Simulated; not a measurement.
With the unnamed program at the LDA level (PAW), MoSe2 in the hexagonal phase (P6_3/mmc; Mo on 2c, Se on 4f) relaxes to a = 3.248 Å, c = 12.742 Å. Mo has 6 nearest neighbours from 2.50 Å (trigonal prismatic); Se has 3 nearest neighbours from 2.50 Å (trigonal pyramidal). Its formation energy from the elements is -0.73 eV/atom, with no fitted shifts.

The Kohn–Sham gap is 0.72 eV (indirect). The valence maximum lies at Γ and the conduction minimum on the K–Γ line, 45 % of the way from K (6 equivalent valleys). The electron mass is 0.44, 0.44, 0.64 mₑ (principal values). The hole mass is 0.79, 0.79, 1.4 mₑ (principal values).

An equation-of-state fit gives a bulk modulus of 40.0 GPa. The relaxed-ion elastic constants in GPa are C11 = 196, C12 = 44.9, C13 = 13.2, C33 = 52.5, C44 = 20.6. The elastic constants imply a Debye temperature near 288 K. Perturbation theory gives ε∞ = 16.8 (xx = yy), 8.80 (zz). Letting the ions move raises it to ε0 = 17.3 (xx = yy), 8.96 (zz). Born charges are Mo -1.64, Se +0.82 e. The phonon dispersion is stable (no imaginary branch). Without the LO–TO term the highest mode at Γ lies at 44.2 meV.

Measured, for comparison: gap (eV) 1.09 [bulk 2H; room temperature; as given in Carlos M. O. Bastos, Rafael Besse, Juarez L. F. Da Silva et al., Physical Review Materials (2019), arXiv:1903.08112] against 0.72 (no spin–orbit coupling); a (Å) 3.289 [room temperature; 300 K; as given in arXiv:1605.07067] against 3.248; c (Å) 12.927 [room temperature; 300 K; as given in arXiv:1605.07067] against 12.742. The calculation is for a static lattice.

Symmetry was held in the LDA relaxation. The run is not spin-polarised. A crystal of weakly bound layers computed without a dispersion correction: the cell and the soft elastic constants depend strongly on that. The references are the lowest solids computed at this level, not always the standard phases. Scalar-relativistic: spin–orbit coupling is off unless named, which matters more the heavier the elements.

Potentials: the later of the program's two PAW sets.
